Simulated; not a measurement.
# AlSiH+ (doublet): trial inputs and their diagnosis

2 inputs are run for AlSiH+ (doublet) as typed; the log has to tell whether the result can be used and what must change.

Computed with an electronic-structure code, Gaussian basis. Level: the settings change from run to run.

## Step 1: What is computed

The geometry is a PBE0/def2-TZVP stationary point (not a proven minimum) of the parent state, kept for this charge and spin.

3 atoms, charge 1, spin multiplicity 2.

Atoms are counted from 1 here; the program's logs count them from 0.

Bond lengths: Si1–Al2 2.647 Å, Si1–H3 1.545 Å. Angles: Al2–Si1–H3 78.2°.

## Step 2: Try 1

Contents of in.yaml:

```yaml
crystal:
  periodic: [false, false, false]
  atoms:
    - {symbol: Si, position_ang: [0.000000, -0.066010, 1.277710]}
    - {symbol: Al, position_ang: [0.000000, 0.014356, -1.367591]}
    - {symbol: H, position_ang: [0.000000, 1.455013, 1.006599]}
basis:
  gaussian: {orbitals: "6-31G*"}
total_charge: 1
magnetization: {spin_polarized: false, initial_magnetization: 1}
correlation: {method: ccsdt, electrons: valence}
accuracy: high
frozen_core: true
output: {forces: true}
```

Run with:

```
dft run in.yaml --threads 1 --pin off --events-out ev --progress --plain --max-ram 2393MiB
```

Standard output:

```text
Error: YAML parse error: error: line 13 column 1: unknown field `frozen_core`, expected one of crystal, accuracy, basis, kpoints, hamiltonian, magnetization, projection, total_charge, correlation, batch, efield, external_charges, scf, relax, neb, saddle, md, ramp, phonons, dielectric, real_time, elastic, magnetic_configurations, gw, evaluate, workflow, output, checkpoint, execution
  --> <input>:13:1
   |
11 | correlation: {method: ccsdt, electrons: valence}
12 | accuracy: high
13 | frozen_core: true
   | ^ unknown field `frozen_core`, expected one of crystal, accuracy, basis, kpoints, hamiltonian, magnetization, projection, total_charge, correlation, batch, efield, external_charges, scf, relax, neb, saddle, md, ramp, phonons, dielectric, real_time, elastic, magnetic_configurations, gw, evaluate, workflow, output, checkpoint, execution
14 | output: {forces: true}
   |
```

It took 0.03 s on 1 thread of Intel Xeon 6975P-C, shared host.

**Diagnosis.** The run was refused. The input holds a key that the program doesn't read here. Cure: remove it or spell it as the reference does.

## Step 3: Try 2

Contents of in.yaml:

```yaml
crystal:
  periodic: [false, false, false]
  atoms:
    - {symbol: Si, position_ang: [0.000000, -0.124739, 2.414489]}
    - {symbol: Al, position_ang: [0.000000, 0.027129, -2.584337]}
    - {symbol: H, position_ang: [0.000000, 2.749538, 1.902170]}
basis:
  gaussian: {orbitals: 6-31G}
total_charge: 1
magnetization: {spin_polarized: true, initial_magnetization: 1}
hamiltonian: {xc: hf}
output: {forces: true, orbitals: {seedname: orbitals}}
```

The command is unchanged.

Standard output:

```text
Functional definition: HF
  name "HF"
  cite "Fock, Z. Phys. 61, 126 (1930) doi:10.1007/BF01340294"
  parent pbe
  exchange = exact_x
  correlation = 0
310 factors; integrals over basis functions are off by at most 2.4e-4 eV
mean field evaluation 1: about -14446.4878 eV, gradient 6.2e0 eV
mean field evaluation 2: about -14446.4881 eV, gradient 6.2e0 eV
mean field evaluation 4: about -14447.1989 eV, gradient 5.6e-1 eV
mean field evaluation 8: about -14447.2050 eV, gradient 1.8e-1 eV
mean field evaluation 16: about -14448.8908 eV, gradient 8.7e-5 eV
mean field evaluation 32: about -14448.8371 eV, gradient 6.5e-1 eV
mean field evaluation 64: about -14440.4568 eV, gradient 1.1e1 eV
mean field evaluation 96: about -14448.6774 eV, gradient 3.7e-1 eV
mean field evaluation 128: about -14448.0917 eV, gradient 2.7e0 eV
mean field evaluation 160: about -14446.6823 eV, gradient 1.3e0 eV
mean field evaluation 192: about -14446.5498 eV, gradient 5.8e-1 eV
mean field evaluation 224: about -14447.2047 eV, gradient 9.2e-5 eV
mean field evaluation 256: about -14448.4132 eV, gradient 2.5e-6 eV
mean field evaluation 288: about -14447.0437 eV, gradient 2.0e0 eV
mean field -14448.89083067 eV, -530.9869442171 hartree, gradient 2.4e-6 eV, S^2 1.642629; 11 other end points of the search recorded, 0 dependent functions left out
the calculation of the forces begins
reference -14448.89083067 eV, -530.9869442171 hartree; 14, 13 occupied and 14, 15 virtual orbitals, 310 factors
Total energy: -14448.89083067 eV, -530.9869442171 hartree
Atom 0 at     0.000000    -0.124739     2.414489 Å, force     0.000000     0.220818    -0.138119 eV/Å
Atom 1 at     0.000000     0.027129    -2.584337 Å, force     0.000000     0.003059     0.109310 eV/Å
Atom 2 at     0.000000     2.749538     1.902170 Å, force     0.000000    -0.223877     0.028809 eV/Å
Dipole moment:     0.000000    -0.070987    -2.369612 e Å
```

It took 0.81 s on 1 thread of Intel Xeon 6975P-C, shared host.

Diagnosis: The run converged, which proves nothing about the input. The coordinates are scaled by the bohr-ångström factor. The shortest distance is 2.92 Å, against 1.54 Å in the geometry of step 1. Its energy belongs to another geometry. Fix: restore the coordinates in ångström.

## Step 4: Summary

| try | level | ended | cause | time |
| --- | --- | --- | --- | --- |
| 1 | CCSDT on ROHF/6-31G* | refused | the input holds a key that the program doesn't read here | 0.03 s |
| 2 | HF/6-31G | converged | the coordinates are scaled by the bohr-ångström factor | 0.81 s |

1 refused, 1 converged. The input that converges on a wrong geometry or spin is the dangerous one: no error points at it, so geometry and ⟨S²⟩ have to be checked.
